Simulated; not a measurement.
**Elastic constant C44 of hcp Sc: levels of theory against measurement**

Reference value: 28 GPa (measured, temperature not stated, not corrected to a static lattice; as tabulated in Mehl and Papaconstantopoulos (1996), arXiv:mtrl-th/9602003).

Put these levels in order of the elastic constant C44 that they give for hcp Sc, smallest first: LDA, PBE, PBEsol.

PBE (29.6 GPa), PBEsol (32.2 GPa), LDA (34.3 GPa)

Unless a cell is named, each level is at its own relaxed cell (LDA 22.53, PBE 24.65, PBEsol 23.65 Å³/atom).

Differences against the reference: LDA +22 %, PBE +5.7 %, PBEsol +15.0 %.

The measured value isn't corrected to a static lattice, so vibrations enter the comparison. A static lattice is as a rule stiffer than a warm one, by over a tenth in soft solids.  Each level is taken at its own relaxed cell. The program's density-functional and Hartree–Fock values are scalar-relativistic unless marked +SOC, with PAW data made under PBE.

Differences are worked out from the printed values.
